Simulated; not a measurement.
**Chalcopyrite AgAlSe2**

The numbers are results of PBE+SOC (plane waves, PAW), not measurements.

Settings: plane-wave cutoff 520 eV, 8×8×8 k mesh, Fermi–Dirac smearing 0.01 eV, PAW data made under PBE.

Cell (measured lattice):

```xyz
8
Lattice="-2.9750 2.9750 5.3750 2.9750 -2.9750 5.3750 2.9750 2.9750 -5.3750" Properties=species:S:1:pos:R:3 pbc="T T T"
Al     0.0000     0.0000     5.3750
Al     2.9750     0.0000     2.6875
Ag     0.0000     0.0000     0.0000
Ag     0.0000     2.9750     2.6875
Se     1.3095     1.4875     6.7188
Se     1.4875    -1.3095     4.0312
Se     1.6655     1.4875     1.3437
Se     1.4875     4.2845    -1.3438
```

```yaml
band_gap: 1.19 eV
smallest_direct_gap_on_the_k_points_sampled: 1.19 eV
```

Measured, for comparison: band gap 2.55 eV (temperature not stated, not corrected to a static lattice, direct or pseudo-direct at Γ; as tabulated in Ghosh et al. (2024), arXiv:2401.16805). Computed (rounded) less measured: band gap -1.36 eV.

Note: cell and atoms aren't relaxed at this level (largest force component 0.17 eV/Å, pressure 3.5 GPa).

Computed values are for the static lattice.
